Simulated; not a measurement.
# AlSiP (singlet): PBE, r2SCAN, PBE0, B3LYP, r2SCAN0, wB97M-V over vertical spin and charge gaps and displaced geometries, cc-pVDZ

How well do these functionals follow the top wave-function level for AlSiP (singlet) over vertical spin and charge gaps and displaced geometries?

Method: cc-pVDZ, all electrons in the functionals; program: unnamed code, Gaussian basis.

The runs, in order: PBE, r2SCAN, PBE0, B3LYP, r2SCAN0, wB97M-V, at charge 0, singlet; charge 0, triplet; charge 1, doublet; displaced geometry v1; displaced geometry v2 (not every functional at every point).

31 further runs of the same task are left out: 22 that didn't finish, 9 set aside as unsound or not needed.

## (1) What is computed

The geometry is a PBE0/def2-TZVP stationary point (not a proven minimum).

3 atoms, charge 0, spin multiplicity 1.

Atoms are counted from 1 here; the program's logs count them from 0.

Bond lengths: Al1–Si2 2.588 Å, Si2–P3 1.976 Å. Angles: Al1–Si2–P3 180.0°.

No dispersion term is added; wB97M-V holds VV10 nonlocal correlation. B3LYP takes the VWN-RPA correlation.

The geometry shown and the zero of energy belong to the point charge 0, singlet. The yardstick, RCCSD(T), and other wave-function levels (R restricted, U unrestricted, valence and pair active spaces) come from earlier runs.

## (2) PBE, charge 0, singlet

in.yaml reads:

```yaml
crystal:
  periodic: [false, false, false]
  atoms:
    - {symbol: Al, position_ang: [0.000000, 0.000000, 2.384233]}
    - {symbol: Si, position_ang: [0.000000, 0.000000, -0.204167]}
    - {symbol: P, position_ang: [0.000000, 0.000000, -2.180067]}
basis:
  gaussian: {orbitals: cc-pVDZ}
magnetization: {spin_polarized: true, initial_magnetization: 0}
hamiltonian: {xc: {name: PBE}}
output: {orbitals: {seedname: orbitals}}
```

The run is started by

```sh
dft run in.yaml --threads 1 --pin off --events-out ev --progress --plain --max-ram 2393MiB
```

Output, shortened:

```text
Functional definition: PBE
  name "PBE"
  cite "Perdew, Burke & Ernzerhof, Phys. Rev. Lett. 77, 3865 (1996) doi:10.1103/PhysRevLett.77.3865"
  parent pbe
[...]
559 factors; integrals over basis functions are off by at most 8.7e-4 eV
[...]
mean field -23749.52888763 eV, -872.7790886116 hartree, gradient 6.1e-7 eV, S^2 0.000000; 9 other end points of the search recorded, 0 dependent functions left out
reference -23749.52891858 eV, -872.7790897488 hartree; 21, 21 occupied and 33, 33 virtual orbitals, 559 factors
Total energy: -23749.52891858 eV, -872.7790897488 hartree
```

Run time: 27 s. Hardware: 1 thread of Intel Xeon at 2.50GHz, shared host.

From the report: ⟨S²⟩ of the determinant 0.000 (pure singlet: 0.00).

## (3) PBE, charge 0, triplet

in.yaml, as its differences from that of step 2:

```diff
@@ -8,3 +8,3 @@
   gaussian: {orbitals: cc-pVDZ}
-magnetization: {spin_polarized: true, initial_magnetization: 0}
+magnetization: {spin_polarized: true, initial_magnetization: 2}
 hamiltonian: {xc: {name: PBE}}
```

Same command.

Output, shortened:

```text
Functional definition: PBE
  name "PBE"
  cite "Perdew, Burke & Ernzerhof, Phys. Rev. Lett. 77, 3865 (1996) doi:10.1103/PhysRevLett.77.3865"
  parent pbe
[...]
559 factors; integrals over basis functions are off by at most 8.7e-4 eV
[...]
mean field -23747.97298350 eV, -872.7219101893 hartree, gradient 3.1e-6 eV, S^2 2.007644; 13 other end points of the search recorded, 0 dependent functions left out
reference -23747.97301558 eV, -872.7219113682 hartree; 22, 20 occupied and 32, 34 virtual orbitals, 559 factors
Total energy: -23747.97301558 eV, -872.7219113682 hartree
```

Wall time 32 s (1 thread of Intel Xeon at 2.50GHz, shared host).

From the report: ⟨S²⟩ of the determinant 2.008 (pure triplet: 2.00).

From charge 0, singlet: +1555.9 meV.

## (4) PBE, charge 1, doublet

in.yaml, as its differences from that of step 3:

```diff
@@ -8,3 +8,4 @@
   gaussian: {orbitals: cc-pVDZ}
-magnetization: {spin_polarized: true, initial_magnetization: 2}
+total_charge: 1
+magnetization: {spin_polarized: true, initial_magnetization: 1}
 hamiltonian: {xc: {name: PBE}}
```

The command is unchanged.

Output, shortened:

```text
Functional definition: PBE
  name "PBE"
  cite "Perdew, Burke & Ernzerhof, Phys. Rev. Lett. 77, 3865 (1996) doi:10.1103/PhysRevLett.77.3865"
  parent pbe
[...]
559 factors; integrals over basis functions are off by at most 8.7e-4 eV
[...]
mean field -23741.35104023 eV, -872.4785582628 hartree, gradient 1.8e-6 eV, S^2 0.764147; 16 other end points of the search recorded, 0 dependent functions left out
reference -23741.35107242 eV, -872.4785594456 hartree; 21, 20 occupied and 33, 34 virtual orbitals, 559 factors
Total energy: -23741.35107242 eV, -872.4785594456 hartree
```

Run time: 40 s. Hardware: 1 thread of Intel Xeon at 2.50GHz, shared host.

From the report: ⟨S²⟩ of the determinant 0.764 (pure doublet: 0.75).

From charge 0, singlet: +8177.8 meV.

## (5) PBE, displaced geometry v1

in.yaml reads:

```yaml
crystal:
  periodic: [false, false, false]
  atoms:
    - {symbol: Al, position_ang: [-0.015433, -0.009008, 2.405873]}
    - {symbol: Si, position_ang: [-0.016266, -0.025151, -0.193680]}
    - {symbol: P, position_ang: [0.031698, 0.034159, -2.212193]}
basis:
  gaussian: {orbitals: cc-pVDZ}
magnetization: {spin_polarized: true, initial_magnetization: 0}
hamiltonian: {xc: {name: PBE}}
output: {orbitals: {seedname: orbitals}}
```

Launched as before.

Output, shortened:

```text
Functional definition: PBE
  name "PBE"
  cite "Perdew, Burke & Ernzerhof, Phys. Rev. Lett. 77, 3865 (1996) doi:10.1103/PhysRevLett.77.3865"
  parent pbe
[...]
559 factors; integrals over basis functions are off by at most 7.9e-4 eV
[...]
mean field -23749.55816162 eV, -872.7801644108 hartree, gradient 2.8e-5 eV, S^2 0.000000; 12 other end points of the search recorded, 0 dependent functions left out
reference -23749.55819266 eV, -872.7801655514 hartree; 21, 21 occupied and 33, 33 virtual orbitals, 559 factors
Total energy: -23749.55819266 eV, -872.7801655514 hartree
```

It took 28 s on 1 thread of Intel Xeon at 2.50GHz, shared host.

From the report: ⟨S²⟩ of the determinant 0.000 (pure singlet: 0.00).

From charge 0, singlet: -29.3 meV.

## (6) PBE, displaced geometry v2

in.yaml reads:

```yaml
crystal:
  periodic: [false, false, false]
  atoms:
    - {symbol: Al, position_ang: [0.084376, 0.005225, 2.379231]}
    - {symbol: Si, position_ang: [-0.080498, 0.013599, -0.197575]}
    - {symbol: P, position_ang: [-0.003878, -0.018825, -2.181656]}
basis:
  gaussian: {orbitals: cc-pVDZ}
magnetization: {spin_polarized: true, initial_magnetization: 0}
hamiltonian: {xc: {name: PBE}}
output: {orbitals: {seedname: orbitals}}
```

Same command.

Output, shortened:

```text
Functional definition: PBE
  name "PBE"
  cite "Perdew, Burke & Ernzerhof, Phys. Rev. Lett. 77, 3865 (1996) doi:10.1103/PhysRevLett.77.3865"
  parent pbe
[...]
559 factors; integrals over basis functions are off by at most 8.5e-4 eV
[...]
mean field -23749.54070042 eV, -872.7795227237 hartree, gradient 2.1e-5 eV, S^2 0.000000; 10 other end points of the search recorded, 0 dependent functions left out
reference -23749.54073126 eV, -872.7795238569 hartree; 21, 21 occupied and 33, 33 virtual orbitals, 559 factors
Total energy: -23749.54073126 eV, -872.7795238569 hartree
```

Run time: 36 s. Hardware: 1 thread of Intel Xeon at 2.50GHz, shared host.

From the report: ⟨S²⟩ of the determinant 0.000 (pure singlet: 0.00).

From charge 0, singlet: -11.8 meV.

## (7) r2SCAN, charge 0, singlet

in.yaml reads:

```yaml
crystal:
  periodic: [false, false, false]
  atoms:
    - {symbol: Al, position_ang: [0.000000, 0.000000, 2.384233]}
    - {symbol: Si, position_ang: [0.000000, 0.000000, -0.204167]}
    - {symbol: P, position_ang: [0.000000, 0.000000, -2.180067]}
basis:
  gaussian: {orbitals: cc-pVDZ}
magnetization: {spin_polarized: true, initial_magnetization: 0}
hamiltonian: {xc: {name: r2SCAN}}
```

Launched as before.

Output, shortened:

```text
Functional definition: r2SCAN
  name "r2SCAN"
  cite "Furness, Kaplan, Ning, Perdew & Sun, J. Phys. Chem. Lett. 11, 8208 (2020) doi:10.1021/acs.jpclett.0c02405"
  cite "Furness, Kaplan, Ning, Perdew & Sun, J. Phys. Chem. Lett. 11, 9248 (2020) doi:10.1021/acs.jpclett.0c03077"
  parent r2scan
[...]
559 factors; integrals over basis functions are off by at most 8.7e-4 eV
[...]
mean field -23758.98092056 eV, -873.1264444150 hartree, gradient 2.2e-5 eV, S^2 0.000000; 3 other end points of the search recorded, 0 dependent functions left out
reference -23758.98093171 eV, -873.1264448245 hartree; 21, 21 occupied and 33, 33 virtual orbitals, 559 factors
Total energy: -23758.98093171 eV, -873.1264448245 hartree
```

Wall time 23 s (1 thread of Intel Xeon at 2.50GHz, shared host).

From the report: ⟨S²⟩ of the determinant 0.000 (pure singlet: 0.00).

## (8) r2SCAN, charge 0, triplet

in.yaml, as its differences from that of step 7:

```diff
@@ -8,3 +8,3 @@
   gaussian: {orbitals: cc-pVDZ}
-magnetization: {spin_polarized: true, initial_magnetization: 0}
+magnetization: {spin_polarized: true, initial_magnetization: 2}
 hamiltonian: {xc: {name: r2SCAN}}
```

The command is unchanged.

Output, shortened:

```text
Functional definition: r2SCAN
  name "r2SCAN"
  cite "Furness, Kaplan, Ning, Perdew & Sun, J. Phys. Chem. Lett. 11, 8208 (2020) doi:10.1021/acs.jpclett.0c02405"
  cite "Furness, Kaplan, Ning, Perdew & Sun, J. Phys. Chem. Lett. 11, 9248 (2020) doi:10.1021/acs.jpclett.0c03077"
  parent r2scan
[...]
559 factors; integrals over basis functions are off by at most 8.7e-4 eV
[...]
mean field -23757.56663928 eV, -873.0744705366 hartree, gradient 2.3e-5 eV, S^2 2.016960; 13 other end points of the search recorded, 0 dependent functions left out
reference -23757.56665118 eV, -873.0744709737 hartree; 22, 20 occupied and 32, 34 virtual orbitals, 559 factors
Total energy: -23757.56665118 eV, -873.0744709737 hartree
```

Wall time 47 s (1 thread of Intel Xeon at 2.50GHz, shared host).

From the report: ⟨S²⟩ of the determinant 2.017 (pure triplet: 2.00).

From charge 0, singlet: +1414.3 meV.

## (9) r2SCAN, charge 1, doublet

in.yaml, as its differences from that of step 8:

```diff
@@ -8,3 +8,5 @@
   gaussian: {orbitals: cc-pVDZ}
-magnetization: {spin_polarized: true, initial_magnetization: 2}
+total_charge: 1
+magnetization: {spin_polarized: true, initial_magnetization: 1}
 hamiltonian: {xc: {name: r2SCAN}}
+output: {forces: true}
```

Launched as before.

Output:

```text
Functional definition: r2SCAN
  name "r2SCAN"
  cite "Furness, Kaplan, Ning, Perdew & Sun, J. Phys. Chem. Lett. 11, 8208 (2020) doi:10.1021/acs.jpclett.0c02405"
  cite "Furness, Kaplan, Ning, Perdew & Sun, J. Phys. Chem. Lett. 11, 9248 (2020) doi:10.1021/acs.jpclett.0c03077"
  parent r2scan
  parameter k0 = 0.174
  parameter k1 = 0.065
  parameter a1 = 4.9479
  exchange = r2scan_x(k0 = k0, k1 = k1, a1 = a1)
  correlation = r2scan_c
559 factors; integrals over basis functions are off by at most 8.7e-4 eV
mean field evaluation 1: about -23739.7149 eV, gradient 3.1e1 eV
mean field evaluation 2: about -23577.8055 eV, gradient 9.8e1 eV
mean field evaluation 4: about -23747.4195 eV, gradient 1.9e1 eV
mean field evaluation 8: about -23750.7363 eV, gradient 1.6e-1 eV
mean field evaluation 16: about -23750.7346 eV, gradient 6.5e-3 eV
mean field evaluation 32: about -23742.9723 eV, gradient 1.8e1 eV
mean field evaluation 64: about -23746.6995 eV, gradient 3.8e-1 eV
mean field evaluation 96: about -23750.2559 eV, gradient 4.2e0 eV
mean field evaluation 128: about -23750.7085 eV, gradient 3.2e-1 eV
mean field -23750.73464955 eV, -872.8233995447 hartree, gradient 7.3e-6 eV, S^2 0.766173; 11 other end points of the search recorded, 0 dependent functions left out
the calculation of the forces begins
reference -23750.73466190 eV, -872.8233999987 hartree; 21, 20 occupied and 33, 34 virtual orbitals, 559 factors
Total energy: -23750.73466190 eV, -872.8233999987 hartree
Atom 0 at     0.000000     0.000000     2.384233 Å, force     0.000000     0.000000    -0.312961 eV/Å
Atom 1 at     0.000000     0.000000    -0.204167 Å, force    -0.000000     0.000000     0.832620 eV/Å
Atom 2 at     0.000000     0.000000    -2.180067 Å, force     0.000000    -0.000000    -0.519660 eV/Å
Dipole moment:    -0.000000    -0.000000     1.610755 e Å
```

Run time: 75 s. Hardware: 1 thread of Intel Xeon at 2.50GHz, shared host.

From the report: ⟨S²⟩ of the determinant 0.766 (pure doublet: 0.75).

From charge 0, singlet: +8246.3 meV.

## (10) r2SCAN, displaced geometry v1

in.yaml reads:

```yaml
crystal:
  periodic: [false, false, false]
  atoms:
    - {symbol: Al, position_ang: [-0.015433, -0.009008, 2.405873]}
    - {symbol: Si, position_ang: [-0.016266, -0.025151, -0.193680]}
    - {symbol: P, position_ang: [0.031698, 0.034159, -2.212193]}
basis:
  gaussian: {orbitals: cc-pVDZ}
magnetization: {spin_polarized: true, initial_magnetization: 0}
hamiltonian: {xc: {name: r2SCAN}}
output: {forces: true}
```

Launched as before.

Output, shortened:

```text
Functional definition: r2SCAN
  name "r2SCAN"
  cite "Furness, Kaplan, Ning, Perdew & Sun, J. Phys. Chem. Lett. 11, 8208 (2020) doi:10.1021/acs.jpclett.0c02405"
  cite "Furness, Kaplan, Ning, Perdew & Sun, J. Phys. Chem. Lett. 11, 9248 (2020) doi:10.1021/acs.jpclett.0c03077"
  parent r2scan
[...]
559 factors; integrals over basis functions are off by at most 7.9e-4 eV
[...]
reference -23758.99164204 eV, -873.1268384220 hartree; 21, 21 occupied and 33, 33 virtual orbitals, 559 factors
Total energy: -23758.99164204 eV, -873.1268384220 hartree
Atom 0 at    -0.015433    -0.009008     2.405873 Å, force     0.001909     0.002644    -0.030908 eV/Å
Atom 1 at    -0.016266    -0.025151    -0.193680 Å, force     0.004095     0.004184    -0.325740 eV/Å
Atom 2 at     0.031698     0.034159    -2.212193 Å, force    -0.006004    -0.006828     0.356648 eV/Å
Dipole moment:    -0.009857    -0.009721     0.845138 e Å
```

It took 18 s on 1 thread of Intel Xeon at 2.50GHz, shared host.

From the report: ⟨S²⟩ of the determinant 0.000 (pure singlet: 0.00).

From charge 0, singlet: -10.7 meV.

## (11) r2SCAN, displaced geometry v2

in.yaml reads:

```yaml
crystal:
  periodic: [false, false, false]
  atoms:
    - {symbol: Al, position_ang: [0.084376, 0.005225, 2.379231]}
    - {symbol: Si, position_ang: [-0.080498, 0.013599, -0.197575]}
    - {symbol: P, position_ang: [-0.003878, -0.018825, -2.181656]}
basis:
  gaussian: {orbitals: cc-pVDZ}
magnetization: {spin_polarized: true, initial_magnetization: 0}
hamiltonian: {xc: {name: r2SCAN}}
```

The command is unchanged.

Output, shortened:

```text
Functional definition: r2SCAN
  name "r2SCAN"
  cite "Furness, Kaplan, Ning, Perdew & Sun, J. Phys. Chem. Lett. 11, 8208 (2020) doi:10.1021/acs.jpclett.0c02405"
  cite "Furness, Kaplan, Ning, Perdew & Sun, J. Phys. Chem. Lett. 11, 9248 (2020) doi:10.1021/acs.jpclett.0c03077"
  parent r2scan
[...]
559 factors; integrals over basis functions are off by at most 8.5e-4 eV
[...]
mean field -23758.98891099 eV, -873.1267380579 hartree, gradient 7.1e-6 eV, S^2 0.000000; 3 other end points of the search recorded, 0 dependent functions left out
reference -23758.98892212 eV, -873.1267384667 hartree; 21, 21 occupied and 33, 33 virtual orbitals, 559 factors
Total energy: -23758.98892212 eV, -873.1267384667 hartree
```

Wall time 22 s (1 thread of Intel Xeon at 2.50GHz, shared host).

From the report: ⟨S²⟩ of the determinant 0.000 (pure singlet: 0.00).

From charge 0, singlet: -8.0 meV.

## (12) PBE0, charge 0, singlet

in.yaml reads:

```yaml
crystal:
  periodic: [false, false, false]
  atoms:
    - {symbol: Al, position_ang: [0.000000, 0.000000, 2.384233]}
    - {symbol: Si, position_ang: [0.000000, 0.000000, -0.204167]}
    - {symbol: P, position_ang: [0.000000, 0.000000, -2.180067]}
basis:
  gaussian: {orbitals: cc-pVDZ}
magnetization: {spin_polarized: true, initial_magnetization: 0}
hamiltonian: {xc: {name: PBE0}}
output: {orbitals: {seedname: orbitals}}
```

Launched as before.

Output, shortened:

```text
Functional definition: PBE0
  name "PBE0"
  cite "Adamo & Barone, J. Chem. Phys. 110, 6158 (1999) doi:10.1063/1.478522"
  cite "Perdew, Burke & Ernzerhof, Phys. Rev. Lett. 77, 3865 (1996) doi:10.1103/PhysRevLett.77.3865"
  parent pbe
[...]
559 factors; integrals over basis functions are off by at most 8.7e-4 eV
[...]
mean field -23751.35174396 eV, -872.8460773460 hartree, gradient 3.9e-6 eV, S^2 0.000000; 2 other end points of the search recorded, 0 dependent functions left out
reference -23751.35176694 eV, -872.8460781906 hartree; 21, 21 occupied and 33, 33 virtual orbitals, 559 factors
Total energy: -23751.35176694 eV, -872.8460781906 hartree
```

Run time: 19 s. Hardware: 1 thread of Intel Xeon at 2.50GHz, shared host.

From the report: ⟨S²⟩ of the determinant 0.000 (pure singlet: 0.00).

## (13) PBE0, charge 0, triplet

in.yaml, as its differences from that of step 12:

```diff
@@ -8,3 +8,3 @@
   gaussian: {orbitals: cc-pVDZ}
-magnetization: {spin_polarized: true, initial_magnetization: 0}
+magnetization: {spin_polarized: true, initial_magnetization: 2}
 hamiltonian: {xc: {name: PBE0}}
```

The command is unchanged.

Output, shortened:

```text
Functional definition: PBE0
  name "PBE0"
  cite "Adamo & Barone, J. Chem. Phys. 110, 6158 (1999) doi:10.1063/1.478522"
  cite "Perdew, Burke & Ernzerhof, Phys. Rev. Lett. 77, 3865 (1996) doi:10.1103/PhysRevLett.77.3865"
  parent pbe
[...]
559 factors; integrals over basis functions are off by at most 8.7e-4 eV
[...]
mean field -23749.79276117 eV, -872.7887857851 hartree, gradient 2.4e-6 eV, S^2 2.012055; 9 other end points of the search recorded, 0 dependent functions left out
reference -23749.79278579 eV, -872.7887866901 hartree; 22, 20 occupied and 32, 34 virtual orbitals, 559 factors
Total energy: -23749.79278579 eV, -872.7887866901 hartree
```

Wall time 37 s (1 thread of Intel Xeon at 2.50GHz, shared host).

From the report: ⟨S²⟩ of the determinant 2.012 (pure triplet: 2.00).

From charge 0, singlet: +1559.0 meV.

[end of part 1 of 3]
